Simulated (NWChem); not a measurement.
# PBE/def2-SVP run of C2H2F2 (vinylidene fluoride)

Wanted: a single-point energy of C2H2F2 (vinylidene fluoride). 

The results are computed with NWChem 7.3.0.

21 further runs of the same task are left out: 21 set aside as unsound or not needed.

**Measured values to compare with.**

From NIST CCCBDB, for the gas: dipole moment 1.38 D.

The runs below are set against these values where they give the same quantity.

### Step 1. The molecule

The species is C2H2F2 (6 atoms), meant as a singlet with charge 0. As SMILES, `C=C(F)F`. The shape is that of a PBE0-D4/def2-TZVP optimisation.

Bond lengths: C1–C2 1.315 Å, C2–F3 1.313 Å, C2–F4 1.313 Å, C1–H5 1.079 Å, C1–H6 1.079 Å. Angles: C1–C2–F3 125.2°, C1–C2–F4 125.2°, F3–C2–F4 109.6°, C2–C1–H5 119.7°, C2–C1–H6 119.7°, H5–C1–H6 120.6°.

### Step 2. A single-point energy at PBE/def2-SVP

The input, c2h2f2.nw:

```
start c2h2f2
title "C2H2F2 PBE"
memory total 2200 mb
geometry units angstrom noautosym nocenter noautoz
   C       -0.115900       0.471000      -0.544400
   C        0.105000      -0.394600       0.420100
   F       -0.454900      -0.363600       1.607600
   F        0.919200      -1.422100       0.343000
   H        0.394200       0.360600      -1.488400
   H       -0.805600       1.284800      -0.384200
end
basis spherical bse
   * library def2-SVP
end
dft
   xc xpbe96 cpbe96
   grid fine
   convergence energy 0.0001
   iterations 100
   mulliken
   noprint "final vectors analysis"
end
task dft energy
```

Run with:

```console
$ nwchem c2h2f2.nw > c2h2f2.out
```

The program printed:

```text
[...]
          Wavefunction type:  closed shell.
          No. of atoms     :     6
          No. of electrons :    32
[...]
          Charge           :     0
          Spin multiplicity:     1
[...]
          AO basis - number of functions:    66
[...]
              XC Information
              --------------
          PerdewBurkeErnzerhof Exchange Functional  1.000
            Perdew 1991 LDA Correlation Functional  1.000 local
           PerdewBurkeErnz. Correlation Functional  1.000 non-local
[...]
 d= 0,ls=0.0,diis     1   -276.4528675041 -3.95D+02  2.51D-02  1.05D+00     0.5
[...]
 d= 0,ls=0.0,diis     9   -276.5703907273 -2.44D-07  4.20D-06  1.69D-07     2.9
         Total DFT energy =     -276.570390727311
      One electron energy =     -616.077061288113
           Coulomb energy =      253.442520022033
    Exchange-Corr. energy =      -32.189049653754
 Nuclear repulsion energy =      118.253200192523
[...]
      Total Density - Mulliken Population Analysis
     ---------------------------------------------
    Atom       Charge   Shell Charges
 -----------   ------   -------------------------------------------------------
    1 C    6     6.15   1.98  0.88  0.24  2.15  0.88  0.02
    2 C    6     5.72   1.98  0.92  0.07  1.99  0.62  0.13
    3 F    9     9.12   1.99  1.14  0.75  3.35  1.87  0.01
    4 F    9     9.12   1.99  1.14  0.75  3.35  1.87  0.01
    5 H    1     0.95   0.73  0.19  0.03
    6 H    1     0.95   0.73  0.19  0.03
[...]
```

It took 3.6 s on 1 thread of AMD EPYC 9R45 (Zen 5), shared host; peak memory 0.11 GiB.

### Step 3. What came out

Level: PBE/def2-SVP.

| quantity | value |
| --- | --- |
| total energy | -276.57039 Eh |
| dipole moment | 0.84 D |

Mulliken charges run from -0.15 on C1 to +0.28 on C2. Experiment gives 1.38 D for the dipole moment (NIST CCCBDB), so the computed value is 0.54 D (39 %) too low.
